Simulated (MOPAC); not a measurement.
**CH4O2 (methanediol): MNDOD**

Wanted: a structure relaxation of CH4O2 (methanediol). 

The calculation is run with MOPAC 23.2.5.

**The experiment to reproduce.**

From Active Thermochemical Tables, for the gas at 298.15 K: heat of formation -93.8 kcal/mol.

The session ends by setting its results against them.

**1. The system as given**

CH4O2: 7 atoms, total charge 0, spin state singlet. As SMILES, `OCO`. The start is not the relaxed shape. The run starts from this shape.

Bond lengths: O1–C2 1.399 Å, C2–O3 1.400 Å, O1–H4 0.962 Å, C2–H5 1.106 Å, C2–H6 1.106 Å, O3–H7 0.948 Å. Angles: O1–C2–O3 113.7°, O1–C2–H5 110.5°, O1–C2–H6 106.2°, O3–C2–H5 110.7°, O3–C2–H6 106.0°, C2–O1–H4 108.5°, C2–O3–H7 110.6°, H5–C2–H6 109.4°.

**2. A geometry optimisation at MNDOD**

The input, mol.mop:

```
EF CHARGE=0 DISP MULLIK GNORM=0.02 CYCLES=300 PRECISE MNDOD AUX(PRECISION=6) T=10M THREADS=1


O     -1.185119    -0.383557    -0.142134
C     -0.066213     0.309734     0.330695
O      1.119042    -0.432957     0.276326
H     -1.046296    -0.589059    -1.071570
H      0.049259     1.270891    -0.205039
H     -0.254200     0.506236     1.403024
H      1.350506    -0.625700    -0.622032
```

Command:

```bash
$ mopac mol.mop
```

mol.out:

```text
MOPAC v23.2.5
MNDOD CALCULATION RESULTS

 *  MNDOD      - The MNDOD Hamiltonian to be used
 *
 *
 *
 *                 CHARGE ON SYSTEM = 0
 *
 *
 *
 *  PRECISE    - TIGHTER CRITERIA TO BE USED
 *  EF         - USE EF ROUTINE FOR MINIMUM SEARCH
 *  THREADS=1  - MULTI-THREADING NOT USED
 *  CYCLES=    - DO A MAXIMUM OF 300 STEPS
 *  GNORM      - EXIT WHEN GRADIENT NORM DROPS BELOW 0.020
 *  AUX        - OUTPUT AUXILIARY INFORMATION
 *  DISP       - PRINT DISPERSION AND HYDROGEN BOND ENERGIES
 *  MULLIK     - THE MULLIKEN ANALYSIS TO BE PERFORMED
EF CHARGE=0 DISP MULLIK GNORM=0.02 CYCLES=300 PRECISE MNDOD AUX(PRECISION=6) T=10M THREADS=1

   ATOM   CHEMICAL          X               Y               Z
  NUMBER   SYMBOL      (ANGSTROMS)     (ANGSTROMS)     (ANGSTROMS)

     1       O         -1.18511900  *  -0.38355700  *  -0.14213400  *
     2       C         -0.06621300  *   0.30973400  *   0.33069500  *
     3       O          1.11904200  *  -0.43295700  *   0.27632600  *
     4       H         -1.04629600  *  -0.58905900  *  -1.07157000  *
     5       H          0.04925900  *   1.27089100  *  -0.20503900  *
     6       H         -0.25420000  *   0.50623600  *   1.40302400  *
     7       H          1.35050600  *  -0.62570000  *  -0.62203200  *

          CARTESIAN COORDINATES

[... 56 lines left out ...]
          FINAL HEAT OF FORMATION =       -105.42772 KCAL/MOL =    -441.10960 KJ/MOL
[... 1 line left out ...]
          TOTAL ENERGY            =     -19141.72196 KCAL/MOL = ELECTRONIC ENERGY + CORE-CORE REPULSION
[... 2 lines left out ...]
          DISPERSION ENERGY       =          0.00000 KCAL/MOL
                              SUM =       -105.42772 KCAL/MOL = FINAL HEAT OF FORMATION
[... 1 line left out ...]
          TOTAL ENERGY            =       -830.04735 EV
          ELECTRONIC ENERGY       =      -1965.87871 EV
[... 8 lines left out ...]
          MOLECULAR WEIGHT        =         48.0414         POINT GROUP:  Cs
[... 42 lines left out ...]
              NET ATOMIC CHARGES AND DIPOLE CONTRIBUTIONS
[... 1 line left out ...]
  ATOM NO.   TYPE          CHARGE      No. of ELECS.   s-Pop       p-Pop
    1          O          -0.343592        6.3436     1.81942     4.52417
    2          C           0.295477        3.7045     1.21980     2.48472
    3          O          -0.343610        6.3436     1.81943     4.52418
    4          H           0.179804        0.8202     0.82020
    5          H          -0.025370        1.0254     1.02537
    6          H           0.057492        0.9425     0.94251
    7          H           0.179799        0.8202     0.82020
 DIPOLE           X         Y         Z       TOTAL
 POINT-CHG.     0.167     1.017    -0.797     1.303
 HYBRID         0.258     0.346    -1.357     1.424
 SUM            0.426     1.363    -2.154     2.584

          ATOMIC ORBITAL ELECTRON POPULATIONS

     Atom    s        px        py        pz
    1  O   1.81942   1.51336   1.77615   1.23466
    2  C   1.21980   0.73864   0.81864   0.92744
    3  O   1.81943   1.42466   1.75301   1.34651
    4  H   0.82020
    5  H   1.02537
    6  H   0.94251
    7  H   0.82020

           MULLIKEN POPULATION ANALYSIS

        MULLIKEN POPULATIONS AND CHARGES

      NO.  ATOM   POPULATION      CHARGE
        1    O     6.415903     -0.415903
        2    C     3.715376      0.284624
        3    O     6.415923     -0.415923
        4    H     0.773892      0.226108
        5    H     1.000466     -0.000466
        6    H     0.904543      0.095457
        7    H     0.773897      0.226103

          Chemical-Potential Equalization

          Energy                    =                  NaN   kcal/mol
          Pot(1)                    =                  NaN   eV
          Dipole correction(1)      =                  NaN   au

 *                    *
 * JOB ENDED NORMALLY *
 *                    *

 TOTAL JOB TIME:             0.08 SECONDS

 == MOPAC DONE ==
```

Run time: 0.12 s. Hardware: 1 thread of AMD EPYC 7R43 (Zen 3), shared host.

Step by step:

| step | energy from the first frame kept (eV) | largest force (eV/Å) |
| --- | --- | --- |
| 0 | 0.0000 | 1.4531 |
| 1 | -0.0365 | 1.1812 |
| 2 | -0.0534 | 0.8078 |
| 3 | -0.0638 | 0.6139 |
| 4 | -0.0638 | 0.6091 |
| 5 | -0.0702 | 0.3124 |
| 6 | -0.0724 | 0.1462 |
| 7 | -0.0725 | 0.2989 |
| 8 | -0.0742 | 0.2434 |
| 9 | -0.0758 | 0.1372 |
| 10 | -0.0781 | 0.1255 |
| 11 | -0.0814 | 0.2269 |
| 12 | -0.0846 | 0.1624 |
| 13 | -0.0859 | 0.0711 |
| 14 | -0.0865 | 0.0383 |
| 15 | -0.0867 | 0.0311 |
| 16 | -0.0868 | 0.0331 |
| 17 | -0.0869 | 0.0137 |
| 18 | -0.0869 | 0.0080 |
| 19 | -0.0869 | 0.0025 |
| 20 | -0.0869 | 0.0019 |
| 21 | -0.0869 | 0.0030 |
| 22 | -0.0869 | 0.0011 |
| 23 | -0.0869 | 0.0009 |
| 24 | -0.0869 | 0.0003 |

After the run. Bond lengths: O1–C2 1.397 Å, C2–O3 1.397 Å, O1–H4 0.947 Å, C2–H5 1.131 Å, C2–H6 1.125 Å, O3–H7 0.947 Å. Angles: O1–C2–O3 110.2°, O1–C2–H5 111.6°, O1–C2–H6 107.5°, O3–C2–H5 111.6°, O3–C2–H6 107.5°, C2–O1–H4 113.3°, C2–O3–H7 113.3°, H5–C2–H6 108.0°.

**3. Outcome**

At MNDOD:

| quantity | value |
| --- | --- |
| total energy at the end | -30.50368 Eh |
| dipole moment | 2.58 D |
| HOMO energy | -11.75 eV |
| LUMO energy | 3.28 eV |
| HOMO–LUMO gap | 15.03 eV |
| heat of formation | -105.4 kcal/mol |

What this shows: At the final geometry: Bond lengths: O1–C2 1.397 Å, C2–O3 1.397 Å, O1–H4 0.947 Å, C2–H5 1.131 Å, C2–H6 1.125 Å, O3–H7 0.947 Å. Angles: O1–C2–O3 110.2°, O1–C2–H5 111.6°, O1–C2–H6 107.5°, O3–C2–H5 111.6°, O3–C2–H6 107.5°, C2–O1–H4 113.3°, C2–O3–H7 113.3°, H5–C2–H6 108.0°. The optimisation took 24 steps and changed the energy by -0.087 eV. The measured heat of formation at 298 K is -93.8 kcal/mol (Active Thermochemical Tables); the method is off by -11.6 kcal/mol.
